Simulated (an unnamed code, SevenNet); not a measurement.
**Enthalpy of formation of zinc-blende InAs: levels of theory against measurement**

Reference value: -0.31 eV/atom (measured, 298 K, not corrected to a static lattice; as tabulated in Zhang et al. (2018), doi:10.1038/s41524-018-0065-z).

```tsv
level (code)	value (eV/atom)
SevenNet-l3i5	-0.230
LDA (unnamed code)	-0.205
PBE (unnamed code)	-0.243
PBE-D3(BJ) (unnamed code)	?
rVV10 (unnamed code)	-0.200
r²SCAN-D4 (unnamed code)	?
HSE06 (unnamed code)	-0.347
r²SCAN0 (unnamed code)	?
Hartree–Fock (unnamed code)	-0.827
```

For r²SCAN0 and Hartree–Fock, the arsenic that serves as reference relaxed to layers far apart (c = 15.7 and 22.3 Å) with a gap of 2.1 and 7.5 eV, whereas real grey arsenic is a semimetal with closely bound layers. Both formation enthalpies rest on that structure.

Problem. Some entries are withheld; supply them.

Solution. 
- PBE-D3(BJ) (unnamed code), value (eV/atom): -0.175
- r²SCAN-D4 (unnamed code), value (eV/atom): -0.378
- r²SCAN0 (unnamed code), value (eV/atom): -0.464

Differences against the reference: SevenNet-l3i5 +0.080 eV/atom, LDA +0.105 eV/atom, PBE +0.067 eV/atom, PBE-D3(BJ) +0.135 eV/atom, rVV10 +0.110 eV/atom, r²SCAN-D4 -0.068 eV/atom, HSE06 -0.037 eV/atom, r²SCAN0 -0.154 eV/atom, Hartree–Fock -0.517 eV/atom.

Once the reference is moved by up to 0.030 eV/atom (a margin picked here for doubts on the reference and the settings, and for temperature and zero-point motion) and values within 0.010 eV/atom count as equal, the nearest can be HSE06 (-0.037 eV/atom) or PBE (+0.067 eV/atom). Farthest off among them: Hartree–Fock (-0.517 eV/atom).

The reference isn't brought to a static lattice, while the calculations are for one, so the differences are not the levels' errors alone.  Density-functional levels without +SOC have no spin–orbit coupling, which shifts binding energies of heavy elements. HSE06: exact exchange on metals is sensitive to the k mesh and can open a false gap. HSE06: the run warned that the count of filled bands differs between k points. Each level is taken at its own relaxed cell. Cutoffs differ between the levels. The unnamed code's density-functional and Hartree–Fock values are scalar-relativistic unless marked +SOC, with PAW data made under PBE.

Machine-learned potentials (SevenNet-l3i5) are trained on DFT data: a solid inside that data is no test of them.

Differences are worked out from the printed values.
